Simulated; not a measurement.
With plane-wave PAW PBEsol, V in the bcc (W type) structure (Im-3m) relaxes to a = 2.958 Å.

Electronic character: metallic (no gap). The magnetic state found is non-magnetic (starting moments vanished).

Measured, for comparison: a (Å) 3.021 [static lattice; 0 K; as given in Daniel Mejia-Rodriguez, S. B. Trickey, Physical review. B. (2018), arXiv:1807.09216] against 2.958. The calculation is for a static lattice.

The PBEsol relaxation kept the symmetry of its start. The workflow began spin-polarised and lost its moments.

Potentials: the earlier of the program's two PAW sets. The files were generated under PBE; for other functionals the program regenerates the frozen cores, and for LDA and PBEsol the local potential too.
